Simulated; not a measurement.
# BH₄ (doublet): the correlation ladder at distance H1–H2 along a hydrogen transfer = 0.907 Å, cc-pVDZ

Aim: climb from Hartree-Fock through coupled cluster and multireference methods for BH₄ (doublet) at one geometry and basis, and see what each rung misses.

The runs use an electronic-structure code, Gaussian basis; cc-pVDZ, core rule «outside noble gas», up to 1 orbitals frozen.

Plan: UHF; CCSD(T) on ROHF; CCSD(T) on UHF; BCCD(T) on ROHF; CISD; CCSDT(Q) on ROHF; CCSDT(Q) on UHF; CCSDTQ on ROHF; CCSDTQ on UHF; CASSCF and MRCISD+Q, 3 electrons in 3 orbitals; CASSCF and NEVPT2, 3 electrons in 3 orbitals; CASSCF and MRCISD+Q, 7 electrons in 8 orbitals; CASSCF and NEVPT2, 7 electrons in 8 orbitals; Full CI.

2 further runs of the same task are left out: 2 for a known fault of the program.

### 1 The system

The geometry derives from fragments relaxed apart (PBE0/def2-TZVP) and kept rigid, so it is no stationary point. A hydrogen atom is moved between rigid fragments.

5 atoms, charge 0, spin multiplicity 2.

Atoms are counted from 1 here; the program's logs count them from 0.

Bond lengths: B3–H4 1.191 Å, B3–H5 1.191 Å. Angles: H4–B3–H5 129.4°.

In the tables R marks a restricted open-shell determinant and U an unrestricted one; 'valence' is the active space of 7 electrons in 8 orbitals; 'pair' is the active space of 3 electrons in 3 orbitals; energies count from the table's Hartree-Fock row.

### 2 UHF

The input, in.yaml:

```yaml
crystal:
  periodic: [false, false, false]
  atoms:
    - {symbol: H, position_ang: [-2.274774, 0.000000, 0.000000]}
    - {symbol: H, position_ang: [-1.367774, 0.000000, 0.000000]}
    - {symbol: B, position_ang: [0.206226, 0.000000, 0.000000]}
    - {symbol: H, position_ang: [0.715299, 0.000000, 1.077008]}
    - {symbol: H, position_ang: [0.715299, 0.000000, -1.077008]}
basis:
  gaussian: {orbitals: cc-pVDZ}
magnetization: {spin_polarized: true, initial_magnetization: 1}
hamiltonian: {xc: hf}
output: {orbitals: {seedname: orbitals}}
```

Run with:

```bash
dft run in.yaml --threads 1 --pin off --events-out ev --progress --plain --max-ram 4096MiB --backend cpu
```

What it wrote:

```text
Functional definition: HF
  name "HF"
  cite "Fock, Z. Phys. 61, 126 (1930) doi:10.1007/BF01340294"
  parent pbe
  exchange = exact_x
  correlation = 0
303 factors; integrals over basis functions are off by at most 1.1e-3 eV
mean field evaluation 1: about -729.8967 eV, gradient 8.1e0 eV
mean field evaluation 2: about -729.8964 eV, gradient 8.1e0 eV
mean field evaluation 4: about -730.7112 eV, gradient 1.0e0 eV
mean field evaluation 8: about -730.7314 eV, gradient 2.1e-3 eV
mean field evaluation 16: about -730.5393 eV, gradient 9.3e-1 eV
mean field evaluation 32: about -729.6959 eV, gradient 1.7e-1 eV
mean field -730.73139682 eV, -26.8538835255 hartree, gradient 1.6e-5 eV, S^2 0.781165; 1 other end points of the search recorded, 0 dependent functions left out
reference -730.73139682 eV, -26.8538835255 hartree; 5, 4 occupied and 29, 30 virtual orbitals, 303 factors
Total energy: -730.73139682 eV, -26.8538835255 hartree
```

It took 0.15 s on 1 thread of AMD EPYC 7R13, shared host.

From the report: ⟨S²⟩ of the determinant 0.781 (pure doublet: 0.75).

### 3 CCSD(T) on ROHF

in.yaml, as its differences from that of step 2:

```diff
@@ -10,4 +10,4 @@
   gaussian: {orbitals: cc-pVDZ}
-magnetization: {spin_polarized: true, initial_magnetization: 1}
-hamiltonian: {xc: hf}
-output: {orbitals: {seedname: orbitals}}
+magnetization: {spin_polarized: false, initial_magnetization: 1}
+correlation: {method: ccsd_t, electrons: outside_noble_gas}
+output: {forces: true}
```

Launched as before.

What it wrote, shortened:

```text
Functional definition: HF
  name "HF"
  cite "Fock, Z. Phys. 61, 126 (1930) doi:10.1007/BF01340294"
  parent pbe
[...]
303 factors; integrals over basis functions are off by at most 1.1e-3 eV
[...]
mean field -730.50571939 eV, -26.8455900329 hartree, gradient 1.9e-6 eV, S^2 0.750000; 6 other end points of the search recorded, 0 dependent functions left out
[...]
determinant -730.50571939 eV, -26.8455900329 hartree, with singles and doubles -734.25192527 eV, -26.9832605597 hartree
determinant -729.58192099 eV, -26.8116410679 hartree, with singles and doubles -733.42043768 eV, -26.9527039543 hartree
1 core orbitals not correlated: weight in the atoms' cores, before any rotation towards them, 1.000 or more for the frozen orbitals, at most 0.000 for the correlated occupied ones
reference -730.50571939 eV, -26.8455900329 hartree; 4, 3 occupied and 29, 30 virtual orbitals, 303 factors
second order -2.84911362 eV of doubles, -0.10706270 eV of singles
cycle   1  -3.74624286 eV  change   -3.7e-5 eV  update   2.4e-4
[...]
cycle   7  -3.74626544 eV  change   -2.5e-7 eV  update   3.0e-7
perturbative correction -0.05715372 eV, -0.0021003604 hartree
[...]
Total energy: -734.30913854 eV, -26.9853631088 hartree
Atom 0 at    -2.274774     0.000000     0.000000 Å, force     0.173628     0.000000    -0.000000 eV/Å
Atom 1 at    -1.367774     0.000000     0.000000 Å, force    -0.304412    -0.000000    -0.000000 eV/Å
Atom 2 at     0.206226     0.000000     0.000000 Å, force    -0.452502     0.000000    -0.000000 eV/Å
Atom 3 at     0.715299     0.000000     1.077008 Å, force     0.291644    -0.000000     0.279411 eV/Å
Atom 4 at     0.715299     0.000000    -1.077008 Å, force     0.291644     0.000000    -0.279411 eV/Å
Dipole moment:     0.189265    -0.000000    -0.000000 e Å
```

Wall time 1.2 s (1 thread of AMD EPYC 7R13, shared host).

From the report: correlation -3.8034 eV; T1 0.024; largest double amplitude 0.05.

### 4 CCSD(T) on UHF

in.yaml, as its differences from that of step 3:

```diff
@@ -10,3 +10,3 @@
   gaussian: {orbitals: cc-pVDZ}
-magnetization: {spin_polarized: false, initial_magnetization: 1}
+magnetization: {spin_polarized: true, initial_magnetization: 1}
 correlation: {method: ccsd_t, electrons: outside_noble_gas}
```

Launched as before.

What it wrote, shortened:

```text
Functional definition: HF
  name "HF"
  cite "Fock, Z. Phys. 61, 126 (1930) doi:10.1007/BF01340294"
  parent pbe
[...]
303 factors; integrals over basis functions are off by at most 1.1e-3 eV
[...]
mean field -730.73139682 eV, -26.8538835255 hartree, gradient 1.7e-6 eV, S^2 0.781165; 5 other end points of the search recorded, 0 dependent functions left out
determinant -730.73139682 eV, -26.8538835255 hartree, with singles and doubles -734.25478013 eV, -26.9833654740 hartree
determinant -729.69642085 eV, -26.8158488603 hartree, with singles and doubles -733.42212045 eV, -26.9527657951 hartree
1 core orbitals not correlated: weight in the atoms' cores, before any rotation towards them, 1.000 or more for the frozen orbitals, at most 0.000 for the correlated occupied ones
reference -730.73139682 eV, -26.8538835255 hartree; 4, 3 occupied and 29, 30 virtual orbitals, 303 factors
second order -2.71804377 eV of doubles, -0.00000000 eV of singles
cycle   1  -3.52341157 eV  change   -2.8e-5 eV  update   1.1e-4
[...]
cycle   7  -3.52343211 eV  change   -3.4e-8 eV  update   2.7e-7
perturbative correction -0.05375210 eV, -0.0019753534 hartree
[...]
Total energy: -734.30858103 eV, -26.9853426206 hartree
Atom 0 at    -2.274774     0.000000     0.000000 Å, force     0.175401    -0.000000    -0.000000 eV/Å
Atom 1 at    -1.367774     0.000000     0.000000 Å, force    -0.306068    -0.000000    -0.000000 eV/Å
Atom 2 at     0.206226     0.000000     0.000000 Å, force    -0.451669    -0.000000     0.000000 eV/Å
Atom 3 at     0.715299     0.000000     1.077008 Å, force     0.291168     0.000000     0.278846 eV/Å
Atom 4 at     0.715299     0.000000    -1.077008 Å, force     0.291168    -0.000000    -0.278846 eV/Å
Dipole moment:     0.189487     0.000000     0.000000 e Å
```

Run time: 1.3 s. Hardware: 1 thread of AMD EPYC 7R13, shared host.

From the report: ⟨S²⟩ of the determinant 0.781 (pure doublet: 0.75); correlation -3.5772 eV; T1 0.014; largest double amplitude 0.05.

### 5 BCCD(T) on ROHF

in.yaml, as its differences from that of step 4:

```diff
@@ -10,4 +10,3 @@
   gaussian: {orbitals: cc-pVDZ}
-magnetization: {spin_polarized: true, initial_magnetization: 1}
-correlation: {method: ccsd_t, electrons: outside_noble_gas}
-output: {forces: true}
+magnetization: {spin_polarized: false, initial_magnetization: 1}
+correlation: {method: bccd_t, electrons: outside_noble_gas}
```

Launched as before.

What it wrote, shortened:

```text
Functional definition: HF
  name "HF"
  cite "Fock, Z. Phys. 61, 126 (1930) doi:10.1007/BF01340294"
  parent pbe
[...]
303 factors; integrals over basis functions are off by at most 1.1e-3 eV
[...]
mean field -730.50571939 eV, -26.8455900329 hartree, gradient 1.9e-6 eV, S^2 0.750000; 6 other end points of the search recorded, 0 dependent functions left out
[...]
determinant -730.50571939 eV, -26.8455900329 hartree, with singles and doubles -734.25192527 eV, -26.9832605597 hartree
determinant -729.58192099 eV, -26.8116410679 hartree, with singles and doubles -733.42043768 eV, -26.9527039543 hartree
1 core orbitals not correlated: weight in the atoms' cores, before any rotation towards them, 1.000 or more for the frozen orbitals, at most 0.000 for the correlated occupied ones
reference -730.50571939 eV, -26.8455900329 hartree; 4, 3 occupied and 29, 30 virtual orbitals, 303 factors
second order -2.84911362 eV of doubles, -0.10706270 eV of singles
cycle   1  -3.75019332 eV  change   -4.0e-3 eV  update   4.5e-3
[...]
cycle   8  -3.74690836 eV  change   -4.3e-6 eV  update   3.6e-6
perturbative correction -0.05604807 eV, -0.0020597286 hartree
Total energy: -734.30867582 eV, -26.9853461041 hartree
```

Run time: 1 s. Hardware: 1 thread of AMD EPYC 7R13, shared host.

From the report: correlation -3.8030 eV; largest double amplitude 0.04.

### 6 CISD

in.yaml, as its differences from that of step 5:

```diff
@@ -11,2 +11,2 @@
 magnetization: {spin_polarized: false, initial_magnetization: 1}
-correlation: {method: bccd_t, electrons: outside_noble_gas}
+correlation: {active_space: {ras: {orbitals: [3, 1, 29], electrons: 7, max_holes: 2, max_particles: 2}, fixed_orbitals: true}}
```

Same command.

What it wrote:

```text
Functional definition: HF
  name "HF"
  cite "Fock, Z. Phys. 61, 126 (1930) doi:10.1007/BF01340294"
  parent pbe
  exchange = exact_x
  correlation = 0
303 factors; integrals over basis functions are off by at most 1.1e-3 eV
mean field evaluation 1: about -729.8772 eV, gradient 9.4e0 eV
mean field evaluation 2: about -729.8768 eV, gradient 9.4e0 eV
mean field evaluation 4: about -730.5018 eV, gradient 6.5e-1 eV
mean field evaluation 8: about -730.5057 eV, gradient 1.8e-3 eV
mean field evaluation 16: about -729.5819 eV, gradient 6.0e-6 eV
mean field evaluation 32: about -729.5819 eV, gradient 6.0e-6 eV
mean field -730.50571939 eV, -26.8455900329 hartree, gradient 1.9e-6 eV, S^2 0.750000; 6 other end points of the search recorded, 0 dependent functions left out
reference -730.50571939 eV, -26.8455900329 hartree; 5, 4 occupied and 29, 30 virtual orbitals, 303 factors
state -734.09922961 eV, -26.9776490980 hartree
Total energy: -734.09922961 eV, -26.9776490980 hartree
```

Wall time 0.67 s (1 thread of AMD EPYC 7R13, shared host).

From the report: 6,194 determinants.

### 7 CCSDT(Q) on ROHF

in.yaml, as its differences from that of step 6:

```diff
@@ -11,2 +11,2 @@
 magnetization: {spin_polarized: false, initial_magnetization: 1}
-correlation: {active_space: {ras: {orbitals: [3, 1, 29], electrons: 7, max_holes: 2, max_particles: 2}, fixed_orbitals: true}}
+correlation: {method: ccsdt_q, electrons: outside_noble_gas}
```

The command is unchanged.

What it wrote, shortened:

```text
Functional definition: HF
  name "HF"
  cite "Fock, Z. Phys. 61, 126 (1930) doi:10.1007/BF01340294"
  parent pbe
[...]
594 factors; integrals over basis functions are off by at most 2.2e-7 eV
[...]
mean field -730.50572051 eV, -26.8455900743 hartree, gradient 1.9e-6 eV, S^2 0.750000; 6 other end points of the search recorded, 0 dependent functions left out
[...]
determinant -730.50572051 eV, -26.8455900743 hartree, with singles and doubles -734.25191173 eV, -26.9832600621 hartree
determinant -729.58192293 eV, -26.8116411394 hartree, with singles and doubles -733.42042629 eV, -26.9527035358 hartree
1 core orbitals not correlated: weight in the atoms' cores, before any rotation towards them, 1.000 or more for the frozen orbitals, at most 0.000 for the correlated occupied ones
reference -730.50572051 eV, -26.8455900743 hartree; 4, 3 occupied and 29, 30 virtual orbitals, 594 factors
second order -2.84913113 eV of doubles, -0.10706276 eV of singles
cycle   1  -3.52907257 eV  change   -5.7e-1 eV  update   5.6e-2
[...]
cycle  12  -3.81787745 eV  change    1.6e-7 eV  update   8.7e-7
perturbative correction -0.00142761 eV, -0.0000524638 hartree
Total energy: -734.32502558 eV, -26.9859469467 hartree
```

Wall time 5 s (1 thread of AMD EPYC 7R13, shared host).

From the report: correlation -3.8193 eV; T1 0.023; largest double amplitude 0.05.

### 8 CCSDT(Q) on UHF

in.yaml, as its differences from that of step 7:

```diff
@@ -10,3 +10,3 @@
   gaussian: {orbitals: cc-pVDZ}
-magnetization: {spin_polarized: false, initial_magnetization: 1}
+magnetization: {spin_polarized: true, initial_magnetization: 1}
 correlation: {method: ccsdt_q, electrons: outside_noble_gas}
```

Launched as before.

What it wrote, shortened:

```text
Functional definition: HF
  name "HF"
  cite "Fock, Z. Phys. 61, 126 (1930) doi:10.1007/BF01340294"
  parent pbe
[...]
594 factors; integrals over basis functions are off by at most 2.2e-7 eV
[...]
mean field -730.73139788 eV, -26.8538835646 hartree, gradient 1.7e-6 eV, S^2 0.781165; 5 other end points of the search recorded, 0 dependent functions left out
determinant -730.73139788 eV, -26.8538835646 hartree, with singles and doubles -734.25476603 eV, -26.9833649559 hartree
determinant -729.69642287 eV, -26.8158489346 hartree, with singles and doubles -733.42210894 eV, -26.9527653724 hartree
1 core orbitals not correlated: weight in the atoms' cores, before any rotation towards them, 1.000 or more for the frozen orbitals, at most 0.000 for the correlated occupied ones
reference -730.73139788 eV, -26.8538835646 hartree; 4, 3 occupied and 29, 30 virtual orbitals, 594 factors
second order -2.71806038 eV of doubles, -0.00000000 eV of singles
cycle   1  -3.28001294 eV  change   -5.6e-1 eV  update   5.6e-2
[...]
cycle  14  -3.59234742 eV  change    6.7e-7 eV  update   2.3e-7
perturbative correction -0.00140179 eV, -0.0000515150 hartree
Total energy: -734.32514710 eV, -26.9859514124 hartree
```

It took 4.6 s on 1 thread of AMD EPYC 7R13, shared host.

From the report: ⟨S²⟩ of the determinant 0.781 (pure doublet: 0.75); correlation -3.5937 eV; T1 0.014; largest double amplitude 0.05.

### 9 CCSDTQ on ROHF

in.yaml, as its differences from that of step 8:

```diff
@@ -10,3 +10,3 @@
   gaussian: {orbitals: cc-pVDZ}
-magnetization: {spin_polarized: true, initial_magnetization: 1}
-correlation: {method: ccsdt_q, electrons: outside_noble_gas}
+magnetization: {spin_polarized: false, initial_magnetization: 1}
+correlation: {method: ccsdtq, electrons: outside_noble_gas}
```

Run with:

```bash
dft run in.yaml --threads 2 --pin off --events-out ev --progress --plain --max-ram 24576MiB --backend cuda --devices 0, --max-vram 18GiB
```

What it wrote, shortened:

```text
Functional definition: HF
  name "HF"
  cite "Fock, Z. Phys. 61, 126 (1930) doi:10.1007/BF01340294"
  parent pbe
[...]
594 factors; integrals over basis functions are off by at most 2.2e-7 eV
[...]
mean field -730.50572051 eV, -26.8455900743 hartree, gradient 1.9e-6 eV, S^2 0.750000; 6 other end points of the search recorded, 0 dependent functions left out
[...]
determinant -730.50572051 eV, -26.8455900743 hartree, with singles and doubles -734.25191090 eV, -26.9832600316 hartree
determinant -729.58192293 eV, -26.8116411394 hartree, with singles and doubles -733.42042525 eV, -26.9527034979 hartree
1 core orbitals not correlated: weight in the atoms' cores, before any rotation towards them, 1.000 or more for the frozen orbitals, at most 0.000 for the correlated occupied ones
reference -730.50572051 eV, -26.8455900743 hartree; 4, 3 occupied and 29, 30 virtual orbitals, 594 factors
second order -2.84913113 eV of doubles, -0.10706276 eV of singles
cycle   1  -3.52907374 eV  change   -5.7e-1 eV  update   5.6e-2
[...]
cycle  14  -3.81958854 eV  change    4.0e-7 eV  update   3.1e-7
Total energy: -734.32530905 eV, -26.9859573641 hartree
```

It took 9.5 s on 1 × H100 (card shared with other runs) with 2 threads of AMD EPYC 7R13, shared host; peak host memory 0.82 GiB.

From the report: correlation -3.8196 eV; T1 0.023; largest double amplitude 0.05.

### 10 CCSDTQ on UHF

in.yaml, as its differences from that of step 9:

```diff
@@ -10,3 +10,3 @@
   gaussian: {orbitals: cc-pVDZ}
-magnetization: {spin_polarized: false, initial_magnetization: 1}
+magnetization: {spin_polarized: true, initial_magnetization: 1}
 correlation: {method: ccsdtq, electrons: outside_noble_gas}
```

The command is unchanged.

What it wrote, shortened:

```text
Functional definition: HF
  name "HF"
  cite "Fock, Z. Phys. 61, 126 (1930) doi:10.1007/BF01340294"
  parent pbe
[...]
594 factors; integrals over basis functions are off by at most 2.2e-7 eV
[...]
mean field -730.73139788 eV, -26.8538835646 hartree, gradient 1.7e-6 eV, S^2 0.781165; 5 other end points of the search recorded, 0 dependent functions left out
determinant -730.73139788 eV, -26.8538835646 hartree, with singles and doubles -734.25476555 eV, -26.9833649382 hartree
determinant -729.69642287 eV, -26.8158489346 hartree, with singles and doubles -733.42210814 eV, -26.9527653428 hartree
1 core orbitals not correlated: weight in the atoms' cores, before any rotation towards them, 1.000 or more for the frozen orbitals, at most 0.000 for the correlated occupied ones
reference -730.73139788 eV, -26.8538835646 hartree; 4, 3 occupied and 29, 30 virtual orbitals, 594 factors
second order -2.71806038 eV of doubles, -0.00000000 eV of singles
cycle   1  -3.28001402 eV  change   -5.6e-1 eV  update   5.6e-2
[...]
cycle  15  -3.59404346 eV  change    4.3e-7 eV  update   2.2e-7
Total energy: -734.32544134 eV, -26.9859622256 hartree
```

Run time: 10 s. Hardware: 1 × H100 (card shared with other runs) with 2 threads of AMD EPYC 7R13, shared host; peak host memory 0.82 GiB.

From the report: ⟨S²⟩ of the determinant 0.781 (pure doublet: 0.75); correlation -3.5940 eV; T1 0.014; largest double amplitude 0.05.

### 11 CASSCF and MRCISD+Q, 3 electrons in 3 orbitals

in.yaml, as its differences from that of step 10:

```diff
@@ -10,3 +10,3 @@
   gaussian: {orbitals: cc-pVDZ}
-magnetization: {spin_polarized: true, initial_magnetization: 1}
-correlation: {method: ccsdtq, electrons: outside_noble_gas}
+magnetization: {spin_polarized: false, initial_magnetization: 1}
+correlation: {method: fic_mrcisd_q, electrons: outside_noble_gas, active_space: {window: {electrons: 3, orbitals: 3}}}
```

Run with:

```bash
dft run in.yaml --threads 1 --pin off --events-out ev --progress --plain --max-ram 4096MiB --backend cpu
```

What it wrote, shortened:

```text
Functional definition: HF
  name "HF"
  cite "Fock, Z. Phys. 61, 126 (1930) doi:10.1007/BF01340294"
  parent pbe
[...]
303 factors; integrals over basis functions are off by at most 1.1e-3 eV
[...]
mean field -730.50571939 eV, -26.8455900329 hartree, gradient 1.9e-6 eV, S^2 0.750000; 6 other end points of the search recorded, 0 dependent functions left out
reference -730.50571939 eV, -26.8455900329 hartree; 5, 4 occupied and 29, 30 virtual orbitals, 303 factors
state -731.18287858 eV, -26.8704751743 hartree
contracted CI cycle   1: correlation 0.00000000 eV, 0.0000000000 hartree, residual 1.38e1 eV
contracted CI cycle   2: correlation -2.90131168 eV, -0.1066212375 hartree, residual 2.18e0 eV
contracted CI cycle   3: correlation -2.97630669 eV, -0.1093772536 hartree, residual 5.02e-1 eV
contracted CI cycle   4: correlation -2.98074798 eV, -0.1095404680 hartree, residual 1.41e-1 eV
contracted CI cycle   5: correlation -2.98110709 eV, -0.1095536647 hartree, residual 5.57e-2 eV
contracted CI cycle   6: correlation -2.98116293 eV, -0.1095557168 hartree, residual 2.05e-2 eV
contracted CI cycle   7: correlation -2.98117050 eV, -0.1095559952 hartree, residual 6.60e-3 eV
contracted CI cycle   8: correlation -2.98117127 eV, -0.1095560233 hartree, residual 2.20e-3 eV
contracted CI cycle   9: correlation -2.98117136 eV, -0.1095560267 hartree, residual 7.79e-4 eV
state -731.18287858 eV, -26.8704751743 hartree; corrected -734.33274918 eV, -26.9862307838 hartree
Total energy: -734.33274918 eV, -26.9862307838 hartree
```

It took 0.55 s on 1 thread of AMD EPYC 7R13, shared host.

From the report: 9 determinants; active occupations 1.97, 1.00, 0.03.

### 12 CASSCF and NEVPT2, 3 electrons in 3 orbitals

in.yaml, as its differences from that of step 11:

```diff
@@ -11,2 +11,2 @@
 magnetization: {spin_polarized: false, initial_magnetization: 1}
-correlation: {method: fic_mrcisd_q, electrons: outside_noble_gas, active_space: {window: {electrons: 3, orbitals: 3}}}
+correlation: {method: sc_nevpt2, electrons: outside_noble_gas, active_space: {window: {electrons: 3, orbitals: 3}}}
```

Launched as before.

What it wrote:

```text
Functional definition: HF
  name "HF"
  cite "Fock, Z. Phys. 61, 126 (1930) doi:10.1007/BF01340294"
  parent pbe
  exchange = exact_x
  correlation = 0
303 factors; integrals over basis functions are off by at most 1.1e-3 eV
mean field evaluation 1: about -729.8772 eV, gradient 9.4e0 eV
mean field evaluation 2: about -729.8768 eV, gradient 9.4e0 eV
mean field evaluation 4: about -730.5018 eV, gradient 6.5e-1 eV
mean field evaluation 8: about -730.5057 eV, gradient 1.8e-3 eV
mean field evaluation 16: about -729.5819 eV, gradient 6.0e-6 eV
mean field evaluation 32: about -729.5819 eV, gradient 6.0e-6 eV
mean field -730.50571939 eV, -26.8455900329 hartree, gradient 1.9e-6 eV, S^2 0.750000; 6 other end points of the search recorded, 0 dependent functions left out
reference -730.50571939 eV, -26.8455900329 hartree; 5, 4 occupied and 29, 30 virtual orbitals, 303 factors
state -731.18287858 eV, -26.8704751743 hartree
state -731.18287858 eV, -26.8704751743 hartree; corrected -733.55001198 eV, -26.9574657221 hartree
Total energy: -733.55001198 eV, -26.9574657221 hartree
```

Run time: 0.34 s. Hardware: 1 thread of AMD EPYC 7R13, shared host.

From the report: 9 determinants; active occupations 1.97, 1.00, 0.03.

[end of part 1 of 2]
